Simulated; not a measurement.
# SO+ (doublet): PBE, BLYP, r2SCAN, B97M-V, PBE0, B3LYP, wB97M-V, B2PLYP over vertical gaps between states, def2-QZVPP

How well do these functionals follow the top wave-function level for SO+ (doublet) over vertical gaps between states?

Method: def2-QZVPP, all electrons in the functionals, frozen cores in the correlation of double hybrids and RPA; program: unnamed code, Gaussian basis.

Plan: PBE, BLYP, r2SCAN, B97M-V, PBE0, B3LYP, wB97M-V, B2PLYP, at charge 1, doublet; charge 1, quartet.

## (1) What is computed

The geometry is a PBE0/def2-TZVP stationary point (not a proven minimum).

2 atoms, charge 1, spin multiplicity 2.

Atoms are counted from 1 here; the program's logs count them from 0.

Bond lengths: O1–S2 1.415 Å.

No dispersion term is added; B97M-V, wB97M-V hold VV10 nonlocal correlation. B3LYP takes the VWN-RPA correlation.

The geometry shown and the zero of energy belong to the point charge 1, doublet. The yardstick, UCCSD(T), and other wave-function levels (R restricted, U unrestricted, valence and pair active spaces) come from earlier runs.

## (2) PBE, charge 1, doublet

The input, in.yaml:

```yaml
crystal:
  periodic: [false, false, false]
  atoms:
    - {symbol: O, position_ang: [0.000000, 0.000000, 0.000000]}
    - {symbol: S, position_ang: [0.000000, 0.000000, 1.415100]}
basis:
  gaussian: {orbitals: "def2-QZVPP.json"}
total_charge: 1
magnetization: {spin_polarized: true, initial_magnetization: 1}
hamiltonian: {xc: {name: PBE}}
output: {orbitals: {seedname: orbitals}}
```

Run with:

```console
> dft run in.yaml --threads 1 --pin off --events-out ev --progress --plain --max-ram 2393MiB
```

What it wrote:

```text
Functional definition: PBE
  name "PBE"
  cite "Perdew, Burke & Ernzerhof, Phys. Rev. Lett. 77, 3865 (1996) doi:10.1103/PhysRevLett.77.3865"
  parent pbe
  parameter kappa = 0.804
  parameter beta = 0.06672455060314922
  exchange = pbe_x(kappa = kappa, mu = beta*pi^2/3)
  correlation = pbe_c(beta = beta)
502 factors; their error is unknown
mean field evaluation 1: about -12842.3493 eV, gradient 8.3e1 eV
mean field evaluation 2: about -12662.5362 eV, gradient 1.7e2 eV
mean field evaluation 4: about -12864.2950 eV, gradient 2.0e1 eV
mean field evaluation 8: about -12865.8023 eV, gradient 6.3e-2 eV
mean field evaluation 16: about -12865.7982 eV, gradient 6.4e-5 eV
mean field -12865.79819500 eV, -472.8093629150 hartree, gradient 6.3e-5 eV, S^2 0.752745; 1 other end points of the search recorded, 0 dependent functions left out
reference -12865.79822361 eV, -472.8093639663 hartree; 12, 11 occupied and 115, 116 virtual orbitals, 502 factors
Total energy: -12865.79822361 eV, -472.8093639663 hartree
```

Run time: 2.3 s. Hardware: 1 thread of Arm Neoverse V1, shared host.

From the report: ⟨S²⟩ of the determinant 0.753 (pure doublet: 0.75).

## (3) PBE, charge 1, quartet

Changes to in.yaml since step 2:

```diff
@@ -8,3 +8,3 @@
 total_charge: 1
-magnetization: {spin_polarized: true, initial_magnetization: 1}
+magnetization: {spin_polarized: true, initial_magnetization: 3}
 hamiltonian: {xc: {name: PBE}}
```

The command is unchanged.

What it wrote:

```text
Functional definition: PBE
  name "PBE"
  cite "Perdew, Burke & Ernzerhof, Phys. Rev. Lett. 77, 3865 (1996) doi:10.1103/PhysRevLett.77.3865"
  parent pbe
  parameter kappa = 0.804
  parameter beta = 0.06672455060314922
  exchange = pbe_x(kappa = kappa, mu = beta*pi^2/3)
  correlation = pbe_c(beta = beta)
502 factors; their error is unknown
mean field evaluation 1: about -12839.0943 eV, gradient 8.0e1 eV
mean field evaluation 2: about -12655.3390 eV, gradient 1.8e2 eV
mean field evaluation 4: about -12859.4777 eV, gradient 2.0e1 eV
mean field evaluation 8: about -12861.2023 eV, gradient 2.6e-1 eV
mean field evaluation 16: about -12861.1979 eV, gradient 3.4e-5 eV
mean field evaluation 32: about -12861.0603 eV, gradient 7.0e-2 eV
mean field evaluation 64: about -12861.0603 eV, gradient 2.2e-3 eV
mean field evaluation 96: about -12861.1430 eV, gradient 2.5e-1 eV
mean field -12861.19794126 eV, -472.6403067082 hartree, gradient 1.3e-6 eV, S^2 3.757232; 8 other end points of the search recorded, 0 dependent functions left out
reference -12861.19797314 eV, -472.6403078798 hartree; 13, 10 occupied and 114, 117 virtual orbitals, 502 factors
Total energy: -12861.19797314 eV, -472.6403078798 hartree
```

Run time: 11 s. Hardware: 1 thread of Arm Neoverse V1, shared host.

From the report: ⟨S²⟩ of the determinant 3.757 (pure quartet: 3.75).

From charge 1, doublet: +443.9 kJ/mol.

## (4) BLYP, charge 1, doublet

Changes to in.yaml since step 3:

```diff
@@ -8,4 +8,3 @@
 total_charge: 1
-magnetization: {spin_polarized: true, initial_magnetization: 3}
-hamiltonian: {xc: {name: PBE}}
-output: {orbitals: {seedname: orbitals}}
+magnetization: {spin_polarized: true, initial_magnetization: 1}
+hamiltonian: {xc: {name: BLYP}}
```

Same command.

What it wrote:

```text
Functional definition: BLYP
  name "BLYP"
  cite "Becke, Phys. Rev. A 38, 3098 (1988) doi:10.1103/PhysRevA.38.3098"
  cite "Lee, Yang & Parr, Phys. Rev. B 37, 785 (1988) doi:10.1103/PhysRevB.37.785"
  parameter beta = 0.0042
  parameter a = 0.04918
  parameter b = 0.132
  parameter c = 0.2533
  parameter d = 0.349
  exchange = b88_x(beta = beta)
  correlation = lyp_c(a = a, b = b, c = c, d = d)
502 factors; their error is unknown
mean field evaluation 1: about -12847.6996 eV, gradient 8.6e1 eV
mean field evaluation 2: about -12661.4195 eV, gradient 1.8e2 eV
mean field evaluation 4: about -12870.6781 eV, gradient 2.2e1 eV
mean field evaluation 8: about -12872.5899 eV, gradient 7.8e-2 eV
mean field evaluation 16: about -12872.5861 eV, gradient 7.6e-5 eV
mean field -12872.58614530 eV, -473.0588154875 hartree, gradient 7.4e-5 eV, S^2 0.752609; 1 other end points of the search recorded, 0 dependent functions left out
reference -12872.58636658 eV, -473.0588236193 hartree; 12, 11 occupied and 115, 116 virtual orbitals, 502 factors
Total energy: -12872.58636658 eV, -473.0588236193 hartree
```

Wall time 2.3 s (1 thread of Arm Neoverse V1, shared host).

From the report: ⟨S²⟩ of the determinant 0.753 (pure doublet: 0.75).

## (5) BLYP, charge 1, quartet

Changes to in.yaml since step 4:

```diff
@@ -8,3 +8,3 @@
 total_charge: 1
-magnetization: {spin_polarized: true, initial_magnetization: 1}
+magnetization: {spin_polarized: true, initial_magnetization: 3}
 hamiltonian: {xc: {name: BLYP}}
```

Same command.

What it wrote:

```text
Functional definition: BLYP
  name "BLYP"
  cite "Becke, Phys. Rev. A 38, 3098 (1988) doi:10.1103/PhysRevA.38.3098"
  cite "Lee, Yang & Parr, Phys. Rev. B 37, 785 (1988) doi:10.1103/PhysRevB.37.785"
  parameter beta = 0.0042
  parameter a = 0.04918
  parameter b = 0.132
  parameter c = 0.2533
  parameter d = 0.349
  exchange = b88_x(beta = beta)
  correlation = lyp_c(a = a, b = b, c = c, d = d)
502 factors; their error is unknown
mean field evaluation 1: about -12844.4012 eV, gradient 8.2e1 eV
mean field evaluation 2: about -12655.3941 eV, gradient 1.8e2 eV
mean field evaluation 4: about -12866.0989 eV, gradient 2.1e1 eV
mean field evaluation 8: about -12867.9300 eV, gradient 2.2e-1 eV
mean field evaluation 16: about -12867.9258 eV, gradient 5.0e-5 eV
mean field evaluation 32: about -12867.7680 eV, gradient 1.8e-6 eV
mean field evaluation 64: about -12867.7354 eV, gradient 8.0e0 eV
mean field evaluation 96: about -12867.9258 eV, gradient 1.9e-6 eV
mean field -12867.92584822 eV, -472.8875527287 hartree, gradient 1.9e-6 eV, S^2 3.756265; 7 other end points of the search recorded, 0 dependent functions left out
reference -12867.92607704 eV, -472.8875611378 hartree; 13, 10 occupied and 114, 117 virtual orbitals, 502 factors
Total energy: -12867.92607704 eV, -472.8875611378 hartree
```

Run time: 9.5 s. Hardware: 1 thread of Arm Neoverse V1, shared host.

From the report: ⟨S²⟩ of the determinant 3.756 (pure quartet: 3.75).

From charge 1, doublet: +449.6 kJ/mol.

## (6) r2SCAN, charge 1, doublet

Changes to in.yaml since step 5:

```diff
@@ -8,3 +8,3 @@
 total_charge: 1
-magnetization: {spin_polarized: true, initial_magnetization: 3}
-hamiltonian: {xc: {name: BLYP}}
+magnetization: {spin_polarized: true, initial_magnetization: 1}
+hamiltonian: {xc: {name: r2SCAN}}
```

The command is unchanged.

What it wrote:

```text
Functional definition: r2SCAN
  name "r2SCAN"
  cite "Furness, Kaplan, Ning, Perdew & Sun, J. Phys. Chem. Lett. 11, 8208 (2020) doi:10.1021/acs.jpclett.0c02405"
  cite "Furness, Kaplan, Ning, Perdew & Sun, J. Phys. Chem. Lett. 11, 9248 (2020) doi:10.1021/acs.jpclett.0c03077"
  parent r2scan
  parameter k0 = 0.174
  parameter k1 = 0.065
  parameter a1 = 4.9479
  exchange = r2scan_x(k0 = k0, k1 = k1, a1 = a1)
  correlation = r2scan_c
502 factors; their error is unknown
mean field evaluation 1: about -12849.9400 eV, gradient 7.7e1 eV
mean field evaluation 2: about -12697.1083 eV, gradient 1.7e2 eV
mean field evaluation 4: about -12869.9224 eV, gradient 1.2e1 eV
mean field evaluation 8: about -12870.4920 eV, gradient 1.8e-1 eV
mean field evaluation 16: about -12870.4875 eV, gradient 4.8e-4 eV
mean field -12870.48747384 eV, -472.9816907339 hartree, gradient 8.1e-5 eV, S^2 0.756186; 1 other end points of the search recorded, 0 dependent functions left out
reference -12870.48748313 eV, -472.9816910751 hartree; 12, 11 occupied and 115, 116 virtual orbitals, 502 factors
Total energy: -12870.48748313 eV, -472.9816910751 hartree
```

Run time: 5.5 s. Hardware: 1 thread of Arm Neoverse V1, shared host.

From the report: ⟨S²⟩ of the determinant 0.756 (pure doublet: 0.75).

## (7) r2SCAN, charge 1, quartet

Changes to in.yaml since step 6:

```diff
@@ -8,3 +8,3 @@
 total_charge: 1
-magnetization: {spin_polarized: true, initial_magnetization: 1}
+magnetization: {spin_polarized: true, initial_magnetization: 3}
 hamiltonian: {xc: {name: r2SCAN}}
```

Launched as before.

What it wrote:

```text
Functional definition: r2SCAN
  name "r2SCAN"
  cite "Furness, Kaplan, Ning, Perdew & Sun, J. Phys. Chem. Lett. 11, 8208 (2020) doi:10.1021/acs.jpclett.0c02405"
  cite "Furness, Kaplan, Ning, Perdew & Sun, J. Phys. Chem. Lett. 11, 9248 (2020) doi:10.1021/acs.jpclett.0c03077"
  parent r2scan
  parameter k0 = 0.174
  parameter k1 = 0.065
  parameter a1 = 4.9479
  exchange = r2scan_x(k0 = k0, k1 = k1, a1 = a1)
  correlation = r2scan_c
502 factors; their error is unknown
mean field evaluation 1: about -12847.1843 eV, gradient 7.3e1 eV
mean field evaluation 2: about -12699.3811 eV, gradient 1.7e2 eV
mean field evaluation 4: about -12865.0615 eV, gradient 1.5e1 eV
mean field evaluation 8: about -12865.9789 eV, gradient 1.0e-1 eV
mean field evaluation 16: about -12865.9725 eV, gradient 7.6e-5 eV
mean field evaluation 32: about -12866.3458 eV, gradient 1.5e-1 eV
mean field evaluation 64: about -12866.3458 eV, gradient 2.2e-3 eV
mean field -12866.34585229 eV, -472.8294889492 hartree, gradient 4.3e-6 eV, S^2 3.766638; 7 other end points of the search recorded, 0 dependent functions left out
reference -12866.34586258 eV, -472.8294893274 hartree; 13, 10 occupied and 114, 117 virtual orbitals, 502 factors
Total energy: -12866.34586258 eV, -472.8294893274 hartree
```

Run time: 21 s. Hardware: 1 thread of Arm Neoverse V1, shared host.

From the report: ⟨S²⟩ of the determinant 3.767 (pure quartet: 3.75).

From charge 1, doublet: +399.6 kJ/mol.

## (8) B97M-V, charge 1, doublet

Changes to in.yaml since step 7:

```diff
@@ -8,3 +8,3 @@
 total_charge: 1
-magnetization: {spin_polarized: true, initial_magnetization: 3}
-hamiltonian: {xc: {name: r2SCAN}}
+magnetization: {spin_polarized: true, initial_magnetization: 1}
+hamiltonian: {xc: {name: B97M-V}}
```

The command is unchanged.

What it wrote:

```text
Functional definition: B97M-V
  name "B97M-V"
  cite "Mardirossian & Head-Gordon, J. Chem. Phys. 142, 074111 (2015) doi:10.1063/1.4907719"
  cite "Becke, J. Chem. Phys. 107, 8554 (1997) doi:10.1063/1.475007"
  cite "Vydrov & Van Voorhis, J. Chem. Phys. 133, 244103 (2010) doi:10.1063/1.3521275"
  # Of w^i u^j: cxij and so on, Table III.
  parameter cx00 = 1.000
  parameter cx01 = 1.308
  parameter cx02 = 1.901
  parameter cx10 = 0.416
  parameter cx11 = 3.070
  parameter css00 = 1.000
  parameter css02 = -1.855
  parameter css10 = -5.668
  parameter css32 = -20.497
  parameter css42 = -20.364
  parameter cos00 = 1.000
  parameter cos01 = 1.573
  parameter cos03 = -6.298
  parameter cos10 = 2.535
  parameter cos32 = -6.427
  parameter b = 6.0
  parameter c = 0.01
  gx(w, u) = cx00 + cx01*u + cx02*u^2 + (cx10 + cx11*u)*w
  gss(w, u) = css00 + css02*u^2 + css10*w + (css32*w^3 + css42*w^4)*u^2
  gos(w, u) = cos00 + cos01*u + cos03*u^3 + cos10*w + cos32*w^3*u^2
  exchange = spin_sum(e_x_unif_s*gx(b97_w, b97_u_x))
  correlation = spin_sum(e_c_pw_mod_same_spin*gss(b97_w, b97_u_same))
      + integral(e_c_pw_mod_opposite_spin*gos(b97_w_opposite, b97_u_opposite)) + vv10(b, c)
502 factors; their error is unknown
mean field evaluation 1: about -12849.1720 eV, gradient 7.4e1 eV
mean field evaluation 2: about -12706.7345 eV, gradient 1.6e2 eV
mean field evaluation 4: about -12868.2048 eV, gradient 9.6e0 eV
mean field evaluation 8: about -12868.5721 eV, gradient 1.1e-1 eV
mean field evaluation 16: about -12868.5721 eV, gradient 1.4e-4 eV
mean field -12868.57214973 eV, -472.9113038709 hartree, gradient 1.7e-5 eV, S^2 0.753905; 1 other end points of the search recorded, 0 dependent functions left out
reference -12868.57218980 eV, -472.9113053438 hartree; 12, 11 occupied and 115, 116 virtual orbitals, 502 factors
Total energy: -12868.57218980 eV, -472.9113053438 hartree
```

Wall time 7 s (1 thread of Arm Neoverse V1, shared host).

From the report: ⟨S²⟩ of the determinant 0.754 (pure doublet: 0.75).

## (9) B97M-V, charge 1, quartet

Changes to in.yaml since step 8:

```diff
@@ -8,3 +8,3 @@
 total_charge: 1
-magnetization: {spin_polarized: true, initial_magnetization: 1}
+magnetization: {spin_polarized: true, initial_magnetization: 3}
 hamiltonian: {xc: {name: B97M-V}}
```

Same command.

What it wrote:

```text
Functional definition: B97M-V
  name "B97M-V"
  cite "Mardirossian & Head-Gordon, J. Chem. Phys. 142, 074111 (2015) doi:10.1063/1.4907719"
  cite "Becke, J. Chem. Phys. 107, 8554 (1997) doi:10.1063/1.475007"
  cite "Vydrov & Van Voorhis, J. Chem. Phys. 133, 244103 (2010) doi:10.1063/1.3521275"
  # Of w^i u^j: cxij and so on, Table III.
  parameter cx00 = 1.000
  parameter cx01 = 1.308
  parameter cx02 = 1.901
  parameter cx10 = 0.416
  parameter cx11 = 3.070
  parameter css00 = 1.000
  parameter css02 = -1.855
  parameter css10 = -5.668
  parameter css32 = -20.497
  parameter css42 = -20.364
  parameter cos00 = 1.000
  parameter cos01 = 1.573
  parameter cos03 = -6.298
  parameter cos10 = 2.535
  parameter cos32 = -6.427
  parameter b = 6.0
  parameter c = 0.01
  gx(w, u) = cx00 + cx01*u + cx02*u^2 + (cx10 + cx11*u)*w
  gss(w, u) = css00 + css02*u^2 + css10*w + (css32*w^3 + css42*w^4)*u^2
  gos(w, u) = cos00 + cos01*u + cos03*u^3 + cos10*w + cos32*w^3*u^2
  exchange = spin_sum(e_x_unif_s*gx(b97_w, b97_u_x))
  correlation = spin_sum(e_c_pw_mod_same_spin*gss(b97_w, b97_u_same))
      + integral(e_c_pw_mod_opposite_spin*gos(b97_w_opposite, b97_u_opposite)) + vv10(b, c)
502 factors; their error is unknown
mean field evaluation 1: about -12846.1629 eV, gradient 7.0e1 eV
mean field evaluation 2: about -12706.0790 eV, gradient 1.7e2 eV
mean field evaluation 4: about -12863.3268 eV, gradient 1.2e1 eV
mean field evaluation 8: about -12863.8799 eV, gradient 1.0e-1 eV
mean field evaluation 16: about -12863.8758 eV, gradient 4.9e-4 eV
mean field evaluation 32: about -12864.4159 eV, gradient 2.2e-1 eV
mean field evaluation 64: about -12863.8758 eV, gradient 1.1e-1 eV
mean field -12864.42227596 eV, -472.7587988230 hartree, gradient 2.1e-5 eV, S^2 3.762974; 7 other end points of the search recorded, 0 dependent functions left out
reference -12864.42231933 eV, -472.7588004167 hartree; 13, 10 occupied and 114, 117 virtual orbitals, 502 factors
Total energy: -12864.42231933 eV, -472.7588004167 hartree
```

Wall time 26 s (1 thread of Arm Neoverse V1, shared host).

From the report: ⟨S²⟩ of the determinant 3.763 (pure quartet: 3.75).

From charge 1, doublet: +400.4 kJ/mol.

## (10) PBE0, charge 1, doublet

Changes to in.yaml since step 9:

```diff
@@ -8,3 +8,4 @@
 total_charge: 1
-magnetization: {spin_polarized: true, initial_magnetization: 3}
-hamiltonian: {xc: {name: B97M-V}}
+magnetization: {spin_polarized: true, initial_magnetization: 1}
+hamiltonian: {xc: {name: PBE0}}
+output: {orbitals: {seedname: orbitals}}
```

The command is unchanged.

What it wrote:

```text
Functional definition: PBE0
  name "PBE0"
  cite "Adamo & Barone, J. Chem. Phys. 110, 6158 (1999) doi:10.1063/1.478522"
  cite "Perdew, Burke & Ernzerhof, Phys. Rev. Lett. 77, 3865 (1996) doi:10.1103/PhysRevLett.77.3865"
  parent pbe
  parameter a = 0.25
  parameter kappa = 0.804
  parameter beta = 0.06672455060314922
  exchange = (1 - a)*pbe_x(kappa = kappa, mu = beta*pi^2/3) + a*exact_x
  correlation = pbe_c(beta = beta)
550 factors; their error is unknown
mean field evaluation 1: about -12848.6999 eV, gradient 7.1e1 eV
mean field evaluation 2: about -12741.9014 eV, gradient 1.5e2 eV
mean field evaluation 4: about -12866.0485 eV, gradient 6.2e0 eV
mean field evaluation 8: about -12866.1932 eV, gradient 1.4e-1 eV
mean field evaluation 16: about -12866.1933 eV, gradient 5.1e-4 eV
mean field -12866.19325924 eV, -472.8238812579 hartree, gradient 6.3e-5 eV, S^2 0.755547; 0 other end points of the search recorded, 0 dependent functions left out
reference -12866.19328055 eV, -472.8238820411 hartree; 12, 11 occupied and 115, 116 virtual orbitals, 550 factors
Total energy: -12866.19328055 eV, -472.8238820411 hartree
```

It took 2.2 s on 1 thread of Arm Neoverse V1, shared host.

From the report: ⟨S²⟩ of the determinant 0.756 (pure doublet: 0.75).

## (11) PBE0, charge 1, quartet

Changes to in.yaml since step 10:

```diff
@@ -8,3 +8,3 @@
 total_charge: 1
-magnetization: {spin_polarized: true, initial_magnetization: 1}
+magnetization: {spin_polarized: true, initial_magnetization: 3}
 hamiltonian: {xc: {name: PBE0}}
```

Launched as before.

What it wrote:

```text
Functional definition: PBE0
  name "PBE0"
  cite "Adamo & Barone, J. Chem. Phys. 110, 6158 (1999) doi:10.1063/1.478522"
  cite "Perdew, Burke & Ernzerhof, Phys. Rev. Lett. 77, 3865 (1996) doi:10.1103/PhysRevLett.77.3865"
  parent pbe
  parameter a = 0.25
  parameter kappa = 0.804
  parameter beta = 0.06672455060314922
  exchange = (1 - a)*pbe_x(kappa = kappa, mu = beta*pi^2/3) + a*exact_x
  correlation = pbe_c(beta = beta)
550 factors; their error is unknown
mean field evaluation 1: about -12845.9177 eV, gradient 6.7e1 eV
mean field evaluation 2: about -12747.6960 eV, gradient 1.5e2 eV
mean field evaluation 4: about -12861.2839 eV, gradient 8.9e0 eV
mean field evaluation 8: about -12861.5861 eV, gradient 4.9e-2 eV
mean field evaluation 16: about -12861.5999 eV, gradient 1.3e-5 eV
mean field evaluation 32: about -12862.1236 eV, gradient 1.5e-5 eV
mean field -12862.12359043 eV, -472.6743236878 hartree, gradient 1.0e-5 eV, S^2 3.762059; 4 other end points of the search recorded, 0 dependent functions left out
reference -12862.12361419 eV, -472.6743245611 hartree; 13, 10 occupied and 114, 117 virtual orbitals, 550 factors
Total energy: -12862.12361419 eV, -472.6743245611 hartree
```

Run time: 8.5 s. Hardware: 1 thread of Arm Neoverse V1, shared host.

From the report: ⟨S²⟩ of the determinant 3.762 (pure quartet: 3.75).

From charge 1, doublet: +392.7 kJ/mol.

## (12) B3LYP, charge 1, doublet

Changes to in.yaml since step 11:

```diff
@@ -8,4 +8,3 @@
 total_charge: 1
-magnetization: {spin_polarized: true, initial_magnetization: 3}
-hamiltonian: {xc: {name: PBE0}}
-output: {orbitals: {seedname: orbitals}}
+magnetization: {spin_polarized: true, initial_magnetization: 1}
+hamiltonian: {xc: {name: B3LYP}}
```

Same command.

What it wrote:

```text
Functional definition: B3LYP
  name "B3LYP"
  cite "Stephens, Devlin, Chabalowski & Frisch, J. Phys. Chem. 98, 11623 (1994) doi:10.1021/j100096a001"
  cite "Becke, Phys. Rev. A 38, 3098 (1988) doi:10.1103/PhysRevA.38.3098"
  cite "Lee, Yang & Parr, Phys. Rev. B 37, 785 (1988) doi:10.1103/PhysRevB.37.785"
  cite "Vosko, Wilk & Nusair, Can. J. Phys. 58, 1200 (1980) doi:10.1139/p80-159"
  parameter a0 = 0.2
  parameter ax = 0.72
  parameter ac = 0.81
  exchange = (1 - a0 - ax)*slater_x + ax*b88_x + a0*exact_x
  correlation = (1 - ac)*vwn_rpa_c + ac*lyp_c
525 factors; their error is unknown
mean field evaluation 1: about -12853.0000 eV, gradient 7.6e1 eV
mean field evaluation 2: about -12724.3461 eV, gradient 1.6e2 eV
mean field evaluation 4: about -12872.4002 eV, gradient 8.3e0 eV
mean field evaluation 8: about -12872.6475 eV, gradient 1.3e-1 eV
mean field evaluation 16: about -12872.6580 eV, gradient 1.2e-3 eV
mean field -12872.65796891 eV, -473.0614549564 hartree, gradient 3.6e-5 eV, S^2 0.754504; 0 other end points of the search recorded, 0 dependent functions left out
reference -12872.65813495 eV, -473.0614610582 hartree; 12, 11 occupied and 115, 116 virtual orbitals, 525 factors
Total energy: -12872.65813495 eV, -473.0614610582 hartree
```

Run time: 2.2 s. Hardware: 1 thread of Arm Neoverse V1, shared host.

From the report: ⟨S²⟩ of the determinant 0.755 (pure doublet: 0.75).

## (13) B3LYP, charge 1, quartet

Changes to in.yaml since step 12:

```diff
@@ -8,3 +8,3 @@
 total_charge: 1
-magnetization: {spin_polarized: true, initial_magnetization: 1}
+magnetization: {spin_polarized: true, initial_magnetization: 3}
 hamiltonian: {xc: {name: B3LYP}}
```

Launched as before.

What it wrote:

```text
Functional definition: B3LYP
  name "B3LYP"
  cite "Stephens, Devlin, Chabalowski & Frisch, J. Phys. Chem. 98, 11623 (1994) doi:10.1021/j100096a001"
  cite "Becke, Phys. Rev. A 38, 3098 (1988) doi:10.1103/PhysRevA.38.3098"
  cite "Lee, Yang & Parr, Phys. Rev. B 37, 785 (1988) doi:10.1103/PhysRevB.37.785"
  cite "Vosko, Wilk & Nusair, Can. J. Phys. 58, 1200 (1980) doi:10.1139/p80-159"
  parameter a0 = 0.2
  parameter ax = 0.72
  parameter ac = 0.81
  exchange = (1 - a0 - ax)*slater_x + ax*b88_x + a0*exact_x
  correlation = (1 - ac)*vwn_rpa_c + ac*lyp_c
525 factors; their error is unknown
mean field evaluation 1: about -12850.0695 eV, gradient 7.2e1 eV
mean field evaluation 2: about -12728.9878 eV, gradient 1.7e2 eV
mean field evaluation 4: about -12867.3757 eV, gradient 1.2e1 eV
mean field evaluation 8: about -12867.9246 eV, gradient 7.3e-2 eV
mean field evaluation 16: about -12867.9352 eV, gradient 3.1e-5 eV
mean field evaluation 32: about -12868.3873 eV, gradient 2.0e-3 eV
mean field -12868.38734954 eV, -472.9045125895 hartree, gradient 2.1e-5 eV, S^2 3.759375; 4 other end points of the search recorded, 0 dependent functions left out
reference -12868.38752111 eV, -472.9045188944 hartree; 13, 10 occupied and 114, 117 virtual orbitals, 525 factors
Total energy: -12868.38752111 eV, -472.9045188944 hartree
```

Run time: 7.5 s. Hardware: 1 thread of Arm Neoverse V1, shared host.

From the report: ⟨S²⟩ of the determinant 3.759 (pure quartet: 3.75).

From charge 1, doublet: +412.1 kJ/mol.

(Continued in part 2 of 2.)
